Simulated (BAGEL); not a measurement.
# PBE0/cc-pVTZ (density fitting with qzvpp-jkfit) run of HF (SMILES F)

Aim: the energy change on altering one bond length of HF at PBE0/cc-pVTZ (density fitting with qzvpp-jkfit), from 2 runs. 

The calculation is run with BAGEL 1.2.2.

20 further runs of the same task are left out: 20 set aside as unsound or not needed.

**Experimental background.**

From NIST CCCBDB, for the gas: dipole moment 1.82 D.

The runs below are set against these values where they give the same quantity.

## 1. The system as given

HF: 2 atoms, total charge 0, spin state singlet. As SMILES, `F`. The shape is that of a PBE0-D4/def2-TZVP optimisation.

Bond lengths: F1–H2 0.920 Å.

## 2. The energy at PBE0/cc-pVTZ (density fitting with qzvpp-jkfit)

File input.json:

```json
{ "bagel": [

{
  "title": "molecule",
  "basis": "cc-pvtz.json",
  "df_basis": "qzvpp-jkfit",
  "angstrom": true,
  "geometry": [
    { "atom": "F", "xyz": [      -0.390000,       0.144600,      -0.196400 ] },
    { "atom": "H", "xyz": [       0.390000,      -0.144600,       0.196400 ] }
  ]
},

{ "title": "ks", "xc_func": "pbe0" },

{ "title": "print", "file": "orbitals.molden", "orbitals": true }

]}
```

The basis set cc-pVTZ is read from a file made from the Basis Set Exchange's data (not shown).

Started as:

```
$ BAGEL_NUM_THREADS=1 BAGEL input.json > input.out
```

The log of the run:

```text
* using 1 threads per process

  ===============================================================
  ===============================================================

  *** Geometry ***

  { "atom" : "F", "xyz" : [     -0.736993,      0.273254,     -0.371142 ] },
  { "atom" : "H", "xyz" : [      0.736993,     -0.273254,      0.371142 ] },

  Number of auxiliary basis functions:       95

  Since a DF basis is specified, we compute 2- and 3-index integrals:
    o Being stored without compression. Storage requirement is 0.001 GB

  Number of basis functions:       44
  Number of electrons      :       10

    * METHOD: MOLECULE                             0.01

  *** Kohn-Sham DFT ***

    * Removing 1427 points whose weight is below 1.00e-10
    * Grid points: 28385

  === Nuclear Repulsion ===
     5.1769523111

       - DIIS with orbital gradients will be used.

  === KS iteration (pbe0 / cc-pvtz.json) ===
      0        -85.60277226          0.22375831           0.03
      1        -89.83601189          0.26297809           0.03
      2        -94.87066277          0.17820646           0.02
      3       -100.34152835          0.01742008           0.02
      4       -100.38106977          0.00789371           0.02
      5       -100.38419584          0.00406154           0.02
      6       -100.38512980          0.00151503           0.02
      7       -100.38531032          0.00010477           0.02
      8       -100.38531147          0.00000203           0.02
      9       -100.38531147          0.00000058           0.02
     10       -100.38531147          0.00000006           0.02
     11       -100.38531147          0.00000001           0.02
    * SCF iteration converged.

    * Permanent dipole moment:
           (   -0.610823,     0.226474,    -0.307605) a.u.

    * METHOD: KS                                   0.28

    * METHOD: PRINT                                0.00

  ===============================================================
```

It took 0.44 s on 1 thread of Intel Xeon 6975P-C (Granite Rapids), shared host; peak memory 0.09 GiB.

## 3. The distorted shape at the same level

File dft.json:

```json
{ "bagel": [

{
  "title": "molecule",
  "basis": "cc-pvtz.json",
  "df_basis": "qzvpp-jkfit",
  "angstrom": "true",
  "geometry": [
    { "atom": "F", "xyz": [   -0.507038,    0.187994,   -0.255339 ] },
    { "atom": "H", "xyz": [    0.390000,   -0.144600,    0.196400 ] }
  ]
},
{ "title": "ks", "xc_func": "pbe0" },
{ "title": "print", "file": "orbitals.molden", "orbitals": "true" }

]}
```

The basis set cc-pVTZ is read from a file made from the Basis Set Exchange's data (not shown).

Started as:

```
$ BAGEL_NUM_THREADS=1 BAGEL dft.json > dft.out
```

The log of the run:

```text
* using 1 threads per process

  ===============================================================
  ===============================================================

  *** Geometry ***

  { "atom" : "F", "xyz" : [     -0.958163,      0.355257,     -0.482521 ] },
  { "atom" : "H", "xyz" : [      0.736993,     -0.273254,      0.371142 ] },

  Number of auxiliary basis functions:       95

  Since a DF basis is specified, we compute 2- and 3-index integrals:
    o Being stored without compression. Storage requirement is 0.001 GB

  Number of basis functions:       44
  Number of electrons      :       10

    * METHOD: MOLECULE                             0.01

  *** Kohn-Sham DFT ***

    * Removing 1253 points whose weight is below 1.00e-10
    * Grid points: 28559

  === Nuclear Repulsion ===
     4.5015073297

       - DIIS with orbital gradients will be used.

  === KS iteration (pbe0 / cc-pvtz.json) ===
      0        -85.52116238          0.21056542           0.03
      1        -89.06365201          0.25693286           0.02
      2        -94.59752072          0.16873981           0.02
      3       -100.28235929          0.02228581           0.02
      4       -100.36791795          0.00578636           0.02
      5       -100.36920772          0.00146425           0.02
      6       -100.36930488          0.00031154           0.02
      7       -100.36931214          0.00007795           0.02
      8       -100.36931278          0.00000130           0.02
      9       -100.36931278          0.00000034           0.02
     10       -100.36931278          0.00000003           0.02
     11       -100.36931278          0.00000001           0.02
    * SCF iteration converged.

    * Permanent dipole moment:
           (   -0.681449,     0.252661,    -0.343170) a.u.

    * METHOD: KS                                   0.26

    * METHOD: PRINT                                0.00

  ===============================================================
```

Run time: 0.42 s. Hardware: 1 thread of Intel Xeon 6975P-C (Granite Rapids), shared host; peak memory 0.09 GiB.

## 4. Outcome

Level: PBE0/cc-pVTZ (density fitting with qzvpp-jkfit).

| quantity | value |
| --- | --- |
| first shape: total energy | -100.38531 Eh |
| first shape: dipole moment | 1.83 D |
| first shape: HOMO energy | -11.44 eV |
| first shape: LUMO energy | 1.13 eV |
| first shape: HOMO–LUMO gap | 12.57 eV |
| distorted shape: total energy | -100.36931 Eh |
| distorted shape: dipole moment | 2.04 D |
| distorted shape: HOMO energy | -11.12 eV |
| distorted shape: LUMO energy | 0.04 eV |
| distorted shape: HOMO–LUMO gap | 11.16 eV |
| energy change with the F1–H2 bond stretched from 0.920 to 1.058 Å | 0.435 eV |

With the F1–H2 bond stretched from 0.920 to 1.058 Å the energy rises by 0.44 eV (42.0 kJ/mol). The measured dipole moment is 1.82 D (NIST CCCBDB); the computed value is 0.01 D (0.6 %) too high.
